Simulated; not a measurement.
Ladder of methods for the work function of the (111) face of bcc Mo

Reference value: 4.52 eV (measured, temperature not stated; as tabulated in Tran et al. (2019), arXiv:1902.07811).

**Question.** What do LDA, PBE, PBEsol give, and how far is each from the reference?

**Answer.** 
```
level (code)     value (eV)  difference (eV)
---------------  ----------  ---------------
LDA           4.28            -0.24
PBE           3.97            -0.55
PBEsol        4.07            -0.45
```

The best agreement in this table is that of LDA (-0.24 eV). PBE (-0.55 eV) misses by most. No level tried lands within 0.2 eV.

Computed faces are unreconstructed. Each level is taken at its own relaxed cell. The program's density-functional and Hartree–Fock values are scalar-relativistic unless marked +SOC, with PAW data made under PBE.

Differences are worked out from the printed values.

The program is a quantum-chemistry and plane-wave code.
